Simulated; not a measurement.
With plane-wave PAW LDA, Ti in the hcp (Mg type) structure (P6_3/mmc) relaxes to a = 2.865 Å, c = 4.531 Å. Ti has 12 nearest neighbours from 2.80 Å (anticuboctahedral).

Electronic character: metallic (no gap).

Measured, for comparison: V (Å³/atom) 17.50 [static lattice; 0 K; as given in K. Lejaeghere, V. Van Speybroeck, G. Van Oost et al., Critical reviews in solid state and materials sciences (2013), arXiv:1204.2733] against 16.10. The calculation is for a static lattice.

The LDA relaxation kept the symmetry of its start. The run is not spin-polarised. Axis ratios of metals converge slowly with the k-mesh, so a and c are less sure than the volume.

Potentials: the later of the program's two PAW sets.
